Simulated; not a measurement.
# AlLiH2 (singlet): the correlation ladder at distance Al1–H3 = 3.580 Å, 6-31G, part 2 of 2

Gaussian basis; 6-31G, core rule «outside noble gas», up to 6 orbitals frozen.

## (12) CASSCF and MRCISD+Q, 2 electrons in 2 orbitals

File in.yaml:

```yaml
crystal:
  periodic: [false, false, false]
  atoms:
    - {symbol: Al, position_ang: [0.000000, -0.044485, 0.423834]}
    - {symbol: Li, position_ang: [0.000000, -0.044485, -2.214988]}
    - {symbol: H, position_ang: [0.000000, 2.849488, 2.531278]}
    - {symbol: H, position_ang: [0.000000, -1.352347, 1.376243]}
basis:
  gaussian: {orbitals: 6-31G}
correlation: {method: fic_mrcisd_q, electrons: outside_noble_gas, active_space: {window: {electrons: 2, orbitals: 2}}}
```

Launch:

```sh
dft run in.yaml --threads 1 --pin off --events-out ev --progress --plain --max-ram 2393MiB
```

What it wrote (excerpt; [...] marks lines left out):

```text
Functional definition: HF
  name "HF"
  cite "Fock, Z. Phys. 61, 126 (1930) doi:10.1007/BF01340294"
  parent pbe
[...]
328 factors; integrals over basis functions are off by at most 2.8e-4 eV
[...]
mean field -6811.38172662 eV, -250.3136615329 hartree, gradient 6.7e-7 eV, S^2 0.000000; 7 other end points of the search recorded, 0 dependent functions left out; unrestricted orbitals would lower it
reference -6811.38172662 eV, -250.3136615329 hartree; 9, 9 occupied and 17, 17 virtual orbitals, 328 factors
state -6813.07565188 eV, -250.3759121382 hartree
contracted CI cycle   1: correlation 0.00000000 eV, 0.0000000000 hartree, residual 6.02e0 eV
contracted CI cycle   2: correlation -1.21262010 eV, -0.0445629668 hartree, residual 1.09e0 eV
contracted CI cycle   3: correlation -1.27104373 eV, -0.0467099956 hartree, residual 4.12e-1 eV
contracted CI cycle   4: correlation -1.27826016 eV, -0.0469751945 hartree, residual 1.68e-1 eV
[...]
contracted CI cycle  11: correlation -2.45872093 eV, -0.0903563275 hartree, residual 8.12e-3 eV
contracted CI cycle  12: correlation -2.45872427 eV, -0.0903564504 hartree, residual 3.90e-3 eV
contracted CI cycle  13: correlation -2.45872499 eV, -0.0903564767 hartree, residual 1.97e-3 eV
contracted CI cycle  14: correlation -2.45872518 eV, -0.0903564839 hartree, residual 1.08e-3 eV
contracted CI cycle  15: correlation -2.45872524 eV, -0.0903564860 hartree, residual 4.91e-4 eV
state -6811.58064561 eV, -250.3209716709 hartree; corrected -6814.95448106 eV, -250.4449578368 hartree
state -6811.58064561 eV, -250.3209716709 hartree; corrected -6814.95448106 eV, -250.4449578368 hartree
the orbitals are reached from a further start. From the first start the search ends at -6813.07564845 eV, -250.3759120118 hartree
WARN: the results are in doubt because another end's mean lies 1.495 eV lower, and its corrected mean 0.510 eV higher
Total energy: -6814.95448106 eV, -250.4449578368 hartree
In doubt: another end's mean lies 1.495 eV lower, and its corrected mean 0.510 eV higher
```

Wall time 1.1 s (1 thread of Arm Neoverse N1, shared host).

From the report: 2 determinants; active occupations 1.97, 0.03. The program marks this result as in doubt; its last lines say why.

## (13) CASSCF and NEVPT2, 2 electrons in 2 orbitals

in.yaml, as its differences from that of step 12:

```diff
@@ -9,2 +9,2 @@
   gaussian: {orbitals: 6-31G}
-correlation: {method: fic_mrcisd_q, electrons: outside_noble_gas, active_space: {window: {electrons: 2, orbitals: 2}}}
+correlation: {method: sc_nevpt2, electrons: outside_noble_gas, active_space: {window: {electrons: 2, orbitals: 2}}}
```

Launched as before.

What it wrote (excerpt; [...] marks lines left out):

```text
Functional definition: HF
  name "HF"
  cite "Fock, Z. Phys. 61, 126 (1930) doi:10.1007/BF01340294"
  parent pbe
[...]
328 factors; integrals over basis functions are off by at most 2.8e-4 eV
[...]
mean field -6811.38172662 eV, -250.3136615329 hartree, gradient 6.7e-7 eV, S^2 0.000000; 7 other end points of the search recorded, 0 dependent functions left out; unrestricted orbitals would lower it
reference -6811.38172662 eV, -250.3136615329 hartree; 9, 9 occupied and 17, 17 virtual orbitals, 328 factors
state -6813.07565188 eV, -250.3759121382 hartree
state -6813.07565188 eV, -250.3759121382 hartree; corrected -6813.96964812 eV, -250.4087658940 hartree
state -6811.58064561 eV, -250.3209716709 hartree
state -6811.58064561 eV, -250.3209716709 hartree; corrected -6813.00492144 eV, -250.3733128422 hartree
state -6813.07565188 eV, -250.3759121382 hartree; corrected -6813.96964812 eV, -250.4087658940 hartree
Total energy: -6813.96964812 eV, -250.4087658940 hartree
```

Wall time 0.75 s (1 thread of Arm Neoverse N1, shared host).

From the report: 4 determinants; active occupations 1.51, 0.49.

## (14) Full CI

in.yaml, as its differences from that of step 13:

```diff
@@ -9,2 +9,2 @@
   gaussian: {orbitals: 6-31G}
-correlation: {method: sc_nevpt2, electrons: outside_noble_gas, active_space: {window: {electrons: 2, orbitals: 2}}}
+correlation: {method: fci, electrons: outside_noble_gas}
```

Launched as before.

What it wrote (excerpt; [...] marks lines left out):

```text
Functional definition: HF
  name "HF"
  cite "Fock, Z. Phys. 61, 126 (1930) doi:10.1007/BF01340294"
  parent pbe
[...]
530 factors; integrals over basis functions are off by at most 2.0e-7 eV
[...]
mean field -6811.38166122 eV, -250.3136591295 hartree, gradient 7.4e-7 eV, S^2 0.000000; 7 other end points of the search recorded, 0 dependent functions left out; unrestricted orbitals would lower it
unrestricted determinant -6812.94965569 eV, -250.3712818635 hartree, S^2 0.9732
6 core orbitals not correlated: weight in the atoms' cores, before any rotation towards them, 1.000 or more for the frozen orbitals, at most 0.000 for the correlated occupied ones
reference -6811.38166122 eV, -250.3136591295 hartree; 3, 3 occupied and 17, 17 virtual orbitals, 530 factors
state -6814.43336869 eV, -250.4258073105 hartree
Total energy: -6814.43336869 eV, -250.4258073105 hartree
```

Wall time 7 s (1 thread of Arm Neoverse N1, shared host).

From the report: 664,592 determinants, symmetry A'.

## (15) How many determinants matter

Natural occupations of the FCI state about the gap (report; correlated orbitals 1 to 10): 1.961, 1.919, 1.471, 0.519, 0.036, 0.032, 0.026, 0.012, 0.006, 0.005. The count of effectively unpaired electrons, Σ n²(2 − n)², is 1.24; a single determinant of this spin has 0.

## (16) All levels against the top one

The yardstick is full CI for this spin, exact in this basis with these frozen cores. Rows without a time are mean-field rows or come out of runs for another level: lower rungs of the coupled-cluster runs, CASSCF and MRCISD of the multireference runs, or the Hartree-Fock search.

Differences are taken before rounding.

```
     method  energy from the lowest RHF (kcal/mol)  from FCI (kcal/mol)    time
        RHF                                   0.00               +70.37        
        UHF                                 -36.16               +34.22        
       RMP2                                 -36.84               +33.53        
       UMP2                                 -55.90               +14.47        
       CISD                                 -59.64               +10.74  0.75 s
      RCCSD                                 -66.58                +3.79        
      UCCSD                                 -67.45                +2.92        
   RCCSD(T)                                 -70.55                -0.17   1.2 s
   UCCSD(T)                                 -68.37                +2.00     3 s
    BCCD(T)                                 -69.63                +0.74   1.3 s
     RCCSDT                                 -70.14                +0.23        
     UCCSDT                                 -70.09                +0.28        
     CISDTQ                                 -70.03                +0.35   1.9 s
  RCCSDT(Q)                                 -70.40                -0.02     2 s
  UCCSDT(Q)                                 -70.30                +0.08     8 s
    RCCSDTQ                                 -70.37                 0.00     9 s
    UCCSDTQ                                 -70.37                 0.00    51 s
CASSCF pair                                 -39.06               +31.31        
NEVPT2 pair                                 -59.68               +10.69  0.75 s
        FCI                                 -70.37                    0     7 s
```

Among the levels timed on like hardware and quicker than the yardstick, those that no quicker one beats, quickest first: NEVPT2 pair (0.75 s, +10.69 kcal/mol); RCCSD(T) (1.2 s, -0.17 kcal/mol); RCCSDT(Q) (2 s, -0.02 kcal/mol).

Not comparable, so not listed: CASSCF and MRCISD+Q, 2 electrons in 2 orbitals (they don't share determinant, frozen orbitals or solution with the rows shown, or repeat one).

## (17) What came out

The summary covers parts 1 to 2.

| quantity | value |
| --- | --- |
| FCI from the RHF energy | -3.0516 eV |
| RMP2 from FCI | +33.53 kcal/mol |
| UMP2 from FCI | +14.47 kcal/mol |
| RCCSD from FCI | +3.79 kcal/mol |
| RCCSD(T) from FCI | -0.17 kcal/mol |
| UCCSD(T) from FCI | +2.00 kcal/mol |
| RCCSDT(Q) from FCI | -0.02 kcal/mol |
| UCCSDT(Q) from FCI | +0.08 kcal/mol |
| NEVPT2 pair from FCI | +10.69 kcal/mol |
| levels within 1 kcal/mol (43 meV) | RCCSD(T), BCCD(T), RCCSDT, UCCSDT, CISDTQ, RCCSDT(Q), UCCSDT(Q), RCCSDTQ, UCCSDTQ |
| T1 diagnostic | 0.119 |
| effectively unpaired electrons | 1.24 |

RCCSD(T) misses by -0.17 kcal/mol, 0.2 % of the correlation energy. CCSD(T) misses by -0.17 kcal/mol on the restricted determinant and by +2.00 kcal/mol on the unrestricted one; the two need not hold the same state or core. RCCSD(T) falls below full CI, which methods that aren't variational can do. With 1.2 effectively unpaired electrons against 0 the state is strongly multireference. Coupled cluster on one determinant still stays close here. These misses are within one basis, not against nature.

RCCSDT(Q) reaches 0.02 kcal/mol from the reference in 2 s, where FCI took 7 s; the quickest level in the cost chart, NEVPT2 pair, takes 0.75 s and misses by 10.69 kcal/mol.
